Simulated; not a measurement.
**AlH3F (doublet): one geometry, many settings at distance Al1–H4 along a hydrogen transfer = 2.096 Å**

What do other methods and options give for AlH3F (doublet) at this geometry, and how long do they take?

Method: the settings change from run to run; program: unnamed code, Gaussian basis.

17 further runs of the same task are left out: 9 for a known fault of the program, 1 for a mislabelled method, 7 that didn't finish.

## (1) The geometry

The geometry derives from fragments relaxed apart (PBE0/def2-TZVP) and kept rigid, so it is no stationary point. A hydrogen atom is moved between rigid fragments.

5 atoms, charge 0, spin multiplicity 2.

Atoms are counted from 1 here; the program's logs count them from 0.

Bond lengths: Al1–H2 1.586 Å, Al1–H3 1.586 Å, H4–F5 1.104 Å. Angles: H2–Al1–H3 120.0°.

## (2) CISD/cc-pVDZ

File in.yaml:

```yaml
crystal:
  periodic: [false, false, false]
  atoms:
    - {symbol: Al, position_ang: [-1.251110, 0.000000, 0.000000]}
    - {symbol: H, position_ang: [-2.044034, 1.373384, 0.000000]}
    - {symbol: H, position_ang: [-2.044034, -1.373384, 0.000000]}
    - {symbol: H, position_ang: [0.844890, 0.000000, 0.000000]}
    - {symbol: F, position_ang: [1.948890, 0.000000, 0.000000]}
basis:
  gaussian: {orbitals: cc-pVDZ, fitting: {mean_field: def2-universal-jkfit}}
magnetization: {spin_polarized: false, initial_magnetization: 1}
correlation: {active_space: {ras: {orbitals: [6, 1, 34], electrons: 13, max_holes: 2, max_particles: 2}, fixed_orbitals: true}}
```

Run with:

```
dft run in.yaml --threads 1 --pin off --events-out ev --progress --plain --max-ram 2393MiB
```

The log of the run:

```text
Functional definition: HF
  name "HF"
  cite "Fock, Z. Phys. 61, 126 (1930) doi:10.1007/BF01340294"
  parent pbe
  exchange = exact_x
  correlation = 0
259 factors; integrals over basis functions are off by at most 4.1e-1 eV
mean field evaluation 1: about -9331.7719 eV, gradient 2.7e1 eV
mean field evaluation 2: about -9333.1314 eV, gradient 2.0e1 eV
mean field evaluation 4: about -9333.8061 eV, gradient 3.9e-1 eV
mean field evaluation 8: about -9333.8077 eV, gradient 1.1e-6 eV
mean field -9333.80769571 eV, -343.0111061352 hartree, gradient 1.1e-6 eV, S^2 0.750000; 0 other end points of the search recorded, 0 dependent functions left out
reference -9333.80769571 eV, -343.0111061352 hartree; 13, 12 occupied and 34, 35 virtual orbitals, 259 factors
state -9341.23355243 eV, -343.2840013365 hartree
Total energy: -9341.23355243 eV, -343.2840013365 hartree
```

It took 3.4 s on 1 thread of Arm Neoverse V1, shared host.

From the report: 29,323 determinants.

## (3) MP2 on ROHF/6-31G*

in.yaml, as its differences from that of step 2:

```diff
@@ -9,4 +9,5 @@
 basis:
-  gaussian: {orbitals: cc-pVDZ, fitting: {mean_field: def2-universal-jkfit}}
+  gaussian: {orbitals: "6-31G*"}
 magnetization: {spin_polarized: false, initial_magnetization: 1}
-correlation: {active_space: {ras: {orbitals: [6, 1, 34], electrons: 13, max_holes: 2, max_particles: 2}, fixed_orbitals: true}}
+correlation: {method: mp2, electrons: valence}
+output: {forces: true}
```

The command is unchanged.

The log of the run, shortened:

```text
Functional definition: HF
  name "HF"
  cite "Fock, Z. Phys. 61, 126 (1930) doi:10.1007/BF01340294"
  parent pbe
[...]
386 factors; integrals over basis functions are off by at most 7.1e-4 eV
[...]
mean field -9332.97980881 eV, -342.9806818527 hartree, gradient 2.3e-6 eV, S^2 0.750000; 0 other end points of the search recorded, 0 dependent functions left out
[...]
6 core orbitals not correlated: weight in the atoms' cores, before any rotation towards them, 1.000 or more for the frozen orbitals, at most 0.000 for the correlated occupied ones
reference -9332.97980881 eV, -342.9806818527 hartree; 7, 6 occupied and 27, 28 virtual orbitals, 386 factors
second order -6.30419558 eV of doubles, -0.03165475 eV of singles
[...]
Total energy: -9339.31565914 eV, -343.2135200580 hartree
Atom 0 at    -1.251110     0.000000     0.000000 Å, force    -0.428899     0.000000     0.000000 eV/Å
Atom 1 at    -2.044034     1.373384     0.000000 Å, force     0.062358     0.126047    -0.000000 eV/Å
Atom 2 at    -2.044034    -1.373384     0.000000 Å, force     0.062358    -0.126047     0.000000 eV/Å
Atom 3 at     0.844890     0.000000     0.000000 Å, force     3.888445     0.000000     0.000000 eV/Å
Atom 4 at     1.948890     0.000000     0.000000 Å, force    -3.584262     0.000000    -0.000000 eV/Å
Dipole moment:    -0.604872    -0.000000    -0.000000 e Å
```

It took 0.57 s on 1 thread of Arm Neoverse V1, shared host.

## (4) CCSD(T) on UHF/6-31G

in.yaml, as its differences from that of step 3:

```diff
@@ -9,5 +9,4 @@
 basis:
-  gaussian: {orbitals: "6-31G*"}
-magnetization: {spin_polarized: false, initial_magnetization: 1}
-correlation: {method: mp2, electrons: valence}
-output: {forces: true}
+  gaussian: {orbitals: 6-31G}
+magnetization: {spin_polarized: true, initial_magnetization: 1}
+correlation: {method: ccsd_t, electrons: valence}
```

The command is unchanged.

The log of the run, shortened:

```text
Functional definition: HF
  name "HF"
  cite "Fock, Z. Phys. 61, 126 (1930) doi:10.1007/BF01340294"
  parent pbe
[...]
309 factors; integrals over basis functions are off by at most 3.2e-4 eV
[...]
mean field -9332.05429773 eV, -342.9466699481 hartree, gradient 1.9e-6 eV, S^2 0.765596; 1 other end points of the search recorded, 0 dependent functions left out
determinant -9332.05429773 eV, -342.9466699481 hartree, with singles and doubles -9337.05415263 eV, -343.1304112264 hartree
determinant -9329.41777249 eV, -342.8497794326 hartree, with singles and doubles -9334.84998079 eV, -343.0494094055 hartree
6 core orbitals not correlated: weight in the atoms' cores, before any rotation towards them, 1.000 or more for the frozen orbitals, at most 0.000 for the correlated occupied ones
reference -9332.05429773 eV, -342.9466699481 hartree; 7, 6 occupied and 15, 16 virtual orbitals, 309 factors
second order -4.52411324 eV of doubles, -0.00000000 eV of singles
cycle   1  -5.00009146 eV  change   -2.4e-4 eV  update   6.7e-4
[...]
cycle   7  -5.00026343 eV  change   -3.7e-6 eV  update   3.5e-6
perturbative correction -0.04932245 eV, -0.0018125667 hartree
Total energy: -9337.10388362 eV, -343.1322388066 hartree
```

Wall time 0.78 s (1 thread of Arm Neoverse V1, shared host).

From the report: ⟨S²⟩ of the determinant 0.766 (pure doublet: 0.75); correlation -5.0496 eV; T1 0.015; largest double amplitude 0.05.

## (5) MP2 on UHF/STO-3G

in.yaml, as its differences from that of step 4:

```diff
@@ -9,4 +9,4 @@
 basis:
-  gaussian: {orbitals: 6-31G}
+  gaussian: {orbitals: STO-3G}
 magnetization: {spin_polarized: true, initial_magnetization: 1}
-correlation: {method: ccsd_t, electrons: valence}
+correlation: {method: mp2, electrons: outside_noble_gas}
```

The command is unchanged.

The log of the run:

```text
Functional definition: HF
  name "HF"
  cite "Fock, Z. Phys. 61, 126 (1930) doi:10.1007/BF01340294"
  parent pbe
  exchange = exact_x
  correlation = 0
195 factors; integrals over basis functions are off by at most 2.1e-5 eV
mean field evaluation 1: about -9211.6167 eV, gradient 1.6e1 eV
mean field evaluation 2: about -9211.6527 eV, gradient 1.6e1 eV
mean field evaluation 4: about -9214.7468 eV, gradient 1.7e0 eV
mean field evaluation 8: about -9214.8428 eV, gradient 1.0e-3 eV
mean field -9214.83973732 eV, -338.6391143039 hartree, gradient 8.3e-7 eV, S^2 0.799816; 0 other end points of the search recorded, 0 dependent functions left out
6 core orbitals not correlated: weight in the atoms' cores, before any rotation towards them, 0.999 or more for the frozen orbitals, at most 0.000 for the correlated occupied ones
reference -9214.83973732 eV, -338.6391143039 hartree; 7, 6 occupied and 4, 5 virtual orbitals, 195 factors
second order -1.21752934 eV of doubles, -0.00000000 eV of singles
Total energy: -9216.05726666 eV, -338.6838576819 hartree
```

Wall time 0.09 s (1 thread of Arm Neoverse V1, shared host).

From the report: ⟨S²⟩ of the determinant 0.800 (pure doublet: 0.75).

## (6) CISD/6-31G*

in.yaml, as its differences from that of step 5:

```diff
@@ -9,4 +9,5 @@
 basis:
-  gaussian: {orbitals: STO-3G}
-magnetization: {spin_polarized: true, initial_magnetization: 1}
-correlation: {method: mp2, electrons: outside_noble_gas}
+  gaussian: {orbitals: "6-31G*"}
+magnetization: {spin_polarized: false, initial_magnetization: 1}
+correlation: {active_space: {ras: {orbitals: [6, 1, 27], electrons: 13, max_holes: 2, max_particles: 2}, fixed_orbitals: true}}
+scf: {lower_state_search: full}
```

Launched as before.

The log of the run:

```text
Functional definition: HF
  name "HF"
  cite "Fock, Z. Phys. 61, 126 (1930) doi:10.1007/BF01340294"
  parent pbe
  exchange = exact_x
  correlation = 0
386 factors; integrals over basis functions are off by at most 7.1e-4 eV
mean field evaluation 1: about -9330.9784 eV, gradient 2.6e1 eV
mean field evaluation 2: about -9330.9906 eV, gradient 2.6e1 eV
mean field evaluation 4: about -9332.9431 eV, gradient 1.9e0 eV
mean field evaluation 8: about -9332.9797 eV, gradient 7.6e-2 eV
mean field evaluation 16: about -9273.3174 eV, gradient 8.0e1 eV
mean field evaluation 32: about -9332.9798 eV, gradient 1.5e-3 eV
mean field evaluation 64: about -9332.1429 eV, gradient 9.0e0 eV
mean field evaluation 96: about -9332.9798 eV, gradient 2.0e-4 eV
mean field -9332.97980881 eV, -342.9806818527 hartree, gradient 2.3e-6 eV, S^2 0.750000; 6 other end points of the search recorded, 0 dependent functions left out
reference -9332.97980881 eV, -342.9806818527 hartree; 13, 12 occupied and 27, 28 virtual orbitals, 386 factors
state -9339.37581616 eV, -343.2157307877 hartree
Total energy: -9339.37581616 eV, -343.2157307877 hartree
```

It took 2.6 s on 1 thread of Arm Neoverse V1, shared host.

From the report: 19,088 determinants.

## (7) BCCD on UHF/cc-pVDZ

File in.yaml:

```yaml
crystal:
  periodic: [false, false, false]
  atoms:
    - {symbol: Al, position_ang: [-1.251110, 0.000000, 0.000000]}
    - {symbol: H, position_ang: [-2.044034, 1.373384, 0.000000]}
    - {symbol: H, position_ang: [-2.044034, -1.373384, 0.000000]}
    - {symbol: H, position_ang: [0.844890, 0.000000, 0.000000]}
    - {symbol: F, position_ang: [1.948890, 0.000000, 0.000000]}
basis:
  gaussian: {orbitals: cc-pVDZ}
magnetization: {spin_polarized: true, initial_magnetization: 1}
correlation: {method: bccd, electrons: outside_noble_gas}
output: {forces: true}
```

Same command.

The log of the run, shortened:

```text
Functional definition: HF
  name "HF"
  cite "Fock, Z. Phys. 61, 126 (1930) doi:10.1007/BF01340294"
  parent pbe
[...]
437 factors; integrals over basis functions are off by at most 2.0e-3 eV
[...]
mean field -9333.88633708 eV, -343.0139961523 hartree, gradient 2.8e-6 eV, S^2 0.763686; 1 other end points of the search recorded, 0 dependent functions left out
determinant -9333.88633708 eV, -343.0139961523 hartree, with singles and doubles -9341.81358761 eV, -343.3053172360 hartree
determinant -9331.07726203 eV, -342.9107645482 hartree, with singles and doubles -9339.39890306 eV, -343.2165792155 hartree
6 core orbitals not correlated: weight in the atoms' cores, before any rotation towards them, 1.000 or more for the frozen orbitals, at most 0.000 for the correlated occupied ones
reference -9333.88633708 eV, -343.0139961523 hartree; 7, 6 occupied and 34, 35 virtual orbitals, 437 factors
second order -7.26465671 eV of doubles, -0.00000000 eV of singles
cycle   1  -7.91707285 eV  change    1.0e-2 eV  update   6.2e-3
[...]
cycle  10  -7.91668778 eV  change   -1.5e-7 eV  update   1.8e-6
[...]
Total energy: -9341.80302486 eV, -343.3049290620 hartree
Atom 0 at    -1.251110     0.000000     0.000000 Å, force    -0.385886    -0.000000    -0.000000 eV/Å
Atom 1 at    -2.044034     1.373384     0.000000 Å, force     0.060618     0.127754    -0.000000 eV/Å
Atom 2 at    -2.044034    -1.373384     0.000000 Å, force     0.060618    -0.127754    -0.000000 eV/Å
Atom 3 at     0.844890     0.000000     0.000000 Å, force     4.432610     0.000000     0.000000 eV/Å
Atom 4 at     1.948890     0.000000     0.000000 Å, force    -4.167959     0.000000     0.000000 eV/Å
Dipole moment:    -0.554765    -0.000000     0.000000 e Å
```

Wall time 5.5 s (1 thread of Arm Neoverse V1, shared host).

From the report: ⟨S²⟩ of the determinant 0.764 (pure doublet: 0.75); correlation -7.9167 eV; largest double amplitude 0.04.

## (8) BCCD/def2-SVP

in.yaml, as its differences from that of step 7:

```diff
@@ -9,5 +9,6 @@
 basis:
-  gaussian: {orbitals: cc-pVDZ}
+  gaussian: {orbitals: def2-SVP}
 magnetization: {spin_polarized: true, initial_magnetization: 1}
-correlation: {method: bccd, electrons: outside_noble_gas}
+hamiltonian: {xc: {name: PBE}}
+correlation: {method: bccd, electrons: outside_noble_gas, diis_vectors: 2}
 output: {forces: true}
```

Same command.

The log of the run, shortened:

```text
Functional definition: PBE
  name "PBE"
  cite "Perdew, Burke & Ernzerhof, Phys. Rev. Lett. 77, 3865 (1996) doi:10.1103/PhysRevLett.77.3865"
  parent pbe
[...]
441 factors; integrals over basis functions are off by at most 2.1e-3 eV
[...]
mean field -9349.27703571 eV, -343.5795938946 hartree, gradient 2.5e-6 eV, S^2 0.751166; 0 other end points of the search recorded, 0 dependent functions left out
6 core orbitals not correlated: weight in the atoms' cores, before any rotation towards them, 1.000 or more for the frozen orbitals, at most 0.000 for the correlated occupied ones
reference -9328.72913083 eV, -342.8244723185 hartree; 7, 6 occupied and 34, 35 virtual orbitals, 441 factors
second order -7.57977488 eV of doubles, -0.37205655 eV of singles
cycle   1  -8.04627951 eV  change   -1.0e-1 eV  update   7.5e-2
[...]
cycle  14  -8.33033435 eV  change   -2.3e-6 eV  update   2.4e-6
[...]
Total energy: -9337.05946519 eV, -343.1306064595 hartree
Atom 0 at    -1.251110     0.000000     0.000000 Å, force    -0.449601     0.000000    -0.000000 eV/Å
Atom 1 at    -2.044034     1.373384     0.000000 Å, force     0.128518     0.018739    -0.000000 eV/Å
Atom 2 at    -2.044034    -1.373384     0.000000 Å, force     0.128518    -0.018739    -0.000000 eV/Å
Atom 3 at     0.844890     0.000000     0.000000 Å, force     4.411518     0.000000     0.000000 eV/Å
Atom 4 at     1.948890     0.000000     0.000000 Å, force    -4.218951     0.000000     0.000000 eV/Å
Dipole moment:    -0.558600    -0.000000    -0.000000 e Å
```

It took 7 s on 1 thread of Arm Neoverse V1, shared host.

From the report: ⟨S²⟩ of the determinant 0.751 (pure doublet: 0.75); correlation -8.3303 eV; largest double amplitude 0.04.

## (9) CCSD on UHF/def2-mTZVP

in.yaml, as its differences from that of step 8:

```diff
@@ -9,6 +9,6 @@
 basis:
-  gaussian: {orbitals: def2-SVP}
+  gaussian: {orbitals: def2-mTZVP}
 magnetization: {spin_polarized: true, initial_magnetization: 1}
-hamiltonian: {xc: {name: PBE}}
-correlation: {method: bccd, electrons: outside_noble_gas, diis_vectors: 2}
-output: {forces: true}
+correlation: {method: ccsd, electrons: valence}
+accuracy: high
+scf: {lower_state_search: full}
```

Same command.

The log of the run, shortened:

```text
Functional definition: HF
  name "HF"
  cite "Fock, Z. Phys. 61, 126 (1930) doi:10.1007/BF01340294"
  parent pbe
[...]
871 factors; integrals over basis functions are off by at most 6.1e-9 eV
[...]
mean field -9334.88351213 eV, -343.0506416595 hartree, gradient 7.3e-8 eV, S^2 0.762312; 4 other end points of the search recorded, 0 dependent functions left out
determinant -9334.88351213 eV, -343.0506416595 hartree, with singles and doubles -9342.31459525 eV, -343.3237289272 hartree
determinant -9331.96732119 eV, -342.9434736190 hartree, with singles and doubles -9339.79988713 eV, -343.2313151084 hartree
6 core orbitals not correlated: weight in the atoms' cores, before any rotation towards them, 1.000 or more for the frozen orbitals, at most 0.000 for the correlated occupied ones
reference -9334.88351213 eV, -343.0506416595 hartree; 7, 6 occupied and 37, 38 virtual orbitals, 871 factors
second order -6.99482696 eV of doubles, -0.00000000 eV of singles
cycle   1  -7.43168485 eV  change   -6.0e-4 eV  update   8.2e-4
[...]
cycle  18  -7.43183830 eV  change   3.3e-11 eV  update  7.6e-10
Total energy: -9342.31535043 eV, -343.3237566796 hartree
```

Run time: 4.3 s. Hardware: 1 thread of Arm Neoverse V1, shared host.

From the report: ⟨S²⟩ of the determinant 0.762 (pure doublet: 0.75); correlation -7.4318 eV; T1 0.016; largest double amplitude 0.04.

## (10) All runs side by side

Where basis and cores are those of an earlier UCCSDT(Q)/cc-pVDZ run (-9341.9564 eV), and the state is the same kind, the miss against it is given.

```tsv
level	correlated	functions	energy (eV)	from UCCSDT(Q) (meV)	time
CISD/cc-pVDZ	outside noble gas	47	-9341.2336	722.8	3.4 s
MP2 on ROHF/6-31G*	valence	40	-9339.3157		0.57 s
CCSD(T) on UHF/6-31G	valence	28	-9337.1039		0.78 s
MP2 on UHF/STO-3G	outside noble gas	17	-9216.0573		0.09 s
CISD/6-31G*	valence	40	-9339.3758		2.6 s
BCCD on UHF/cc-pVDZ	outside noble gas	47	-9341.8030	153.3	5.5 s
BCCD/def2-SVP (on PBE orbitals)	outside noble gas	47	-9337.0595		7 s
CCSD on UHF/def2-mTZVP	valence	50	-9342.3154		4.3 s
```

## (11) Outcome

```
quantity                                 value
    runs                                     8
quickest             MP2 on UHF/STO-3G, 0.09 s
 slowest  BCCD/def2-SVP (on PBE orbitals), 7 s
```

Total energies in different bases, with other cores or another treatment of relativity can't be set against each other. BCCD/def2-SVP (on PBE orbitals) took 78 times as long as MP2 on UHF/STO-3G; the jobs differ in more than the method. Among the correlated runs with a miss given, it spans +153 to +723 meV.
